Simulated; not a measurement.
**BH₄ (doublet): correlated methods under varied settings at distance B1–H4 along a hydrogen transfer = 1.343 Å**

What do other methods and options give for BH₄ (doublet) at this geometry, and how long do they take?

Method: the settings change from run to run; program: unnamed code, Gaussian basis.

7 further runs of the same task are left out: 4 that didn't finish, 3 set aside as unsound or not needed.

### 1 What is computed

The geometry derives from fragments relaxed apart (PBE0/def2-TZVP) and kept rigid, so it is no stationary point. A hydrogen atom is moved between rigid fragments.

5 atoms, charge 0, spin multiplicity 2.

Atoms are counted from 1 here; the program's logs count them from 0.

Bond lengths: B1–H2 1.193 Å, B1–H3 1.193 Å, B1–H4 1.343 Å. Angles: H2–B1–H3 120.0°, H2–B1–H4 120.0°, H3–B1–H4 120.0°.

### 2 CASCI(5,6)/6-31G

File in.yaml:

```yaml
crystal:
  periodic: [false, false, false]
  atoms:
    - {symbol: B, position_ang: [-0.177412, 0.000000, 0.000000]}
    - {symbol: H, position_ang: [-0.774145, 1.033571, 0.000000]}
    - {symbol: H, position_ang: [-0.774145, -1.033571, 0.000000]}
    - {symbol: H, position_ang: [1.165588, 0.000000, 0.000000]}
    - {symbol: H, position_ang: [2.285588, 0.000000, 0.000000]}
basis:
  gaussian: {orbitals: 6-31G}
magnetization: {spin_polarized: false, initial_magnetization: 1}
correlation: {active_space: {window: {electrons: 5, orbitals: 6}, fixed_orbitals: true, states: [{multiplicity: 2, weights: [0.5, 0.5, 1]}], root: 2}}
```

Run with:

```bash
> dft run in.yaml --threads 1 --pin off --events-out ev --progress --plain --max-ram 2393MiB
```

Log:

```text
Functional definition: HF
  name "HF"
  cite "Fock, Z. Phys. 61, 126 (1930) doi:10.1007/BF01340294"
  parent pbe
  exchange = exact_x
  correlation = 0
385 factors; integrals over basis functions are off by at most 7.1e-8 eV
mean field evaluation 1: about -729.4933 eV, gradient 9.3e0 eV
mean field evaluation 2: about -729.4889 eV, gradient 9.3e0 eV
mean field evaluation 4: about -730.3013 eV, gradient 1.3e0 eV
mean field evaluation 8: about -730.3506 eV, gradient 2.5e-2 eV
mean field evaluation 16: about -727.6377 eV, gradient 4.3e-3 eV
mean field evaluation 32: about -727.6354 eV, gradient 5.3e-5 eV
mean field -730.35058377 eV, -26.8398889042 hartree, gradient 2.3e-6 eV, S^2 0.750000; 3 other end points of the search recorded, 0 dependent functions left out
reference -730.35058377 eV, -26.8398889042 hartree; 5, 4 occupied and 12, 13 virtual orbitals, 385 factors
state -730.51517448 eV, -26.8459375010 hartree
state -727.84966866 eV, -26.7479819689 hartree
state -724.01084647 eV, -26.6069078557 hartree
Total energy: -724.01084647 eV, -26.6069078557 hartree
```

Wall time 0.09 s (1 thread of Arm Neoverse V2, shared host).

From the report: 76 determinants; active occupations (of the averaged states) 1.93, 1.50, 0.81, 0.75, 0.00, 0.00.

### 3 CASSCF(1,4)/def2-SVP

Changes to in.yaml since step 2:

```diff
@@ -9,4 +9,5 @@
 basis:
-  gaussian: {orbitals: 6-31G}
+  gaussian: {orbitals: def2-SVP}
 magnetization: {spin_polarized: false, initial_magnetization: 1}
-correlation: {active_space: {window: {electrons: 5, orbitals: 6}, fixed_orbitals: true, states: [{multiplicity: 2, weights: [0.5, 0.5, 1]}], root: 2}}
+correlation: {active_space: {window: {electrons: 1, orbitals: 4}}}
+accuracy: high
```

Launched as before.

Log:

```text
Functional definition: HF
  name "HF"
  cite "Fock, Z. Phys. 61, 126 (1930) doi:10.1007/BF01340294"
  parent pbe
  exchange = exact_x
  correlation = 0
712 factors; integrals over basis functions are off by at most 3.0e-9 eV
mean field evaluation 1: about -729.3315 eV, gradient 9.8e0 eV
mean field evaluation 2: about -729.3316 eV, gradient 9.8e0 eV
mean field evaluation 4: about -730.1750 eV, gradient 1.2e0 eV
mean field evaluation 8: about -730.2193 eV, gradient 6.1e-4 eV
mean field -730.21932349 eV, -26.8350651777 hartree, gradient 2.0e-8 eV, S^2 0.750000; 0 other end points of the search recorded, 0 dependent functions left out
reference -730.21932349 eV, -26.8350651777 hartree; 5, 4 occupied and 29, 30 virtual orbitals, 712 factors
state -730.21932349 eV, -26.8350651777 hartree
Total energy: -730.21932349 eV, -26.8350651777 hartree
```

Wall time 0.24 s (1 thread of Arm Neoverse V2, shared host).

From the report: 4 determinants; active occupations 1.00, 0.00, 0.00, 0.00. With so small a space the active step adds no correlation: the energy is the mean field's.

### 4 CASCI(1,6)/cc-pVDZ

Changes to in.yaml since step 3:

```diff
@@ -9,5 +9,5 @@
 basis:
-  gaussian: {orbitals: def2-SVP}
+  gaussian: {orbitals: cc-pVDZ}
 magnetization: {spin_polarized: false, initial_magnetization: 1}
-correlation: {active_space: {window: {electrons: 1, orbitals: 4}}}
-accuracy: high
+correlation: {active_space: {window: {electrons: 1, orbitals: 6}, fixed_orbitals: true, states: [{multiplicity: 2, weights: [1, 1, 1, 1]}]}}
+output: {forces: true}
```

Launched as before.

Log, cut to the lines that bear on the results:

```text
Functional definition: HF
  name "HF"
  cite "Fock, Z. Phys. 61, 126 (1930) doi:10.1007/BF01340294"
  parent pbe
[...]
604 factors; integrals over basis functions are off by at most 1.7e-7 eV
[...]
mean field -730.78179105 eV, -26.8557354794 hartree, gradient 1.7e-6 eV, S^2 0.750000; 0 other end points of the search recorded, 0 dependent functions left out
reference -730.78179105 eV, -26.8557354794 hartree; 5, 4 occupied and 29, 30 virtual orbitals, 604 factors
state -730.78179105 eV, -26.8557354794 hartree
state -724.85834188 eV, -26.6380527373 hartree
state -719.80943311 eV, -26.4525087625 hartree
state -719.52488305 eV, -26.4420517406 hartree
[...]
Total energy: -723.74361227 eV, -26.5970871799 hartree
Atom 0 at    -0.177412     0.000000     0.000000 Å, force    -2.610836     0.000000    -0.000000 eV/Å
Atom 1 at    -0.774145     1.033571     0.000000 Å, force     0.743747     0.281438     0.000000 eV/Å
Atom 2 at    -0.774145    -1.033571     0.000000 Å, force     0.743747    -0.281438    -0.000000 eV/Å
Atom 3 at     1.165588     0.000000     0.000000 Å, force     8.209215    -0.000000     0.000000 eV/Å
Atom 4 at     2.285588     0.000000     0.000000 Å, force    -7.085874     0.000000    -0.000000 eV/Å
Dipole moment:     0.263191     0.000000    -0.000000 e Å
```

It took 0.24 s on 1 thread of Arm Neoverse V2, shared host.

From the report: 3 determinants; active occupations (of the averaged states) 0.25, 0.25, 0.25, 0.25, 0.00, 0.00.

### 5 CCSDT(Q)/B on UHF/6-31G*

File in.yaml:

```yaml
crystal:
  periodic: [false, false, false]
  atoms:
    - {symbol: B, position_ang: [-0.177412, 0.000000, 0.000000]}
    - {symbol: H, position_ang: [-0.774145, 1.033571, 0.000000]}
    - {symbol: H, position_ang: [-0.774145, -1.033571, 0.000000]}
    - {symbol: H, position_ang: [1.165588, 0.000000, 0.000000]}
    - {symbol: H, position_ang: [2.285588, 0.000000, 0.000000]}
basis:
  gaussian: {orbitals: "6-31G*"}
magnetization: {spin_polarized: true, initial_magnetization: 1}
hamiltonian: {pseudopotentials: {relativity: scalar}}
correlation: {method: ccsdt_q_b, electrons: outside_noble_gas}
scf: {lower_state_search: off}
```

The command is unchanged.

Log, cut to the lines that bear on the results:

```text
Functional definition: HF
  name "HF"
  cite "Fock, Z. Phys. 61, 126 (1930) doi:10.1007/BF01340294"
  parent pbe
[...]
437 factors; integrals over basis functions are off by at most 2.2e-7 eV
[...]
mean field -730.99777014 eV, -26.8636725647 hartree, gradient 2.1e-6 eV, S^2 0.768812; 0 other end points of the search recorded, 0 dependent functions left out
1 core orbitals not correlated: weight in the atoms' cores, before any rotation towards them, 1.000 or more for the frozen orbitals, at most 0.000 for the correlated occupied ones
reference -730.99777014 eV, -26.8636725647 hartree; 4, 3 occupied and 18, 19 virtual orbitals, 437 factors
second order -2.08740297 eV of doubles, -0.00000000 eV of singles
cycle   1  -2.49517185 eV  change   -4.1e-1 eV  update   5.0e-2
[...]
cycle  14  -2.74133199 eV  change    4.8e-7 eV  update   1.7e-7
perturbative correction -0.00036450 eV, -0.0000133953 hartree
Total energy: -733.73946664 eV, -26.9644280525 hartree
Relativity: scalar
Checks for a lower state left out: stability, starts, cluster_reference, orbital_swaps, neighbouring_geometries, increment
```

Run time: 1.8 s. Hardware: 1 thread of Arm Neoverse V2, shared host.

From the report: ⟨S²⟩ of the determinant 0.769 (pure doublet: 0.75); correlation -2.7417 eV; T1 0.012; largest double amplitude 0.05.

### 6 The runs in one table

| level | correlated | functions | energy (eV) | time |
| --- | --- | --- | --- | --- |
| CASCI(5,6)/6-31G (excited root 2 of an average) |  | 17 | -724.0108 | 0.09 s |
| CASSCF(1,4)/def2-SVP |  | 34 | -730.2193 | 0.24 s |
| CASCI(1,6)/cc-pVDZ (mean of several states) |  | 34 | -723.7436 | 0.24 s |
| CCSDT(Q)/B on UHF/6-31G* (relativity set) | outside noble gas | 23 | -733.7395 | 1.8 s |

### 7 What came out

| quantity | value |
| --- | --- |
| runs | 4 |
| quickest | CASCI(5,6)/6-31G (excited root 2 of an average), 0.09 s |
| slowest | CCSDT(Q)/B on UHF/6-31G* (relativity set), 1.8 s |

In words: Total energies in different bases, with other cores or another treatment of relativity can't be set against each other. CCSDT(Q)/B on UHF/6-31G* (relativity set) took 20 times as long as CASCI(5,6)/6-31G (excited root 2 of an average); the jobs differ in more than the method.
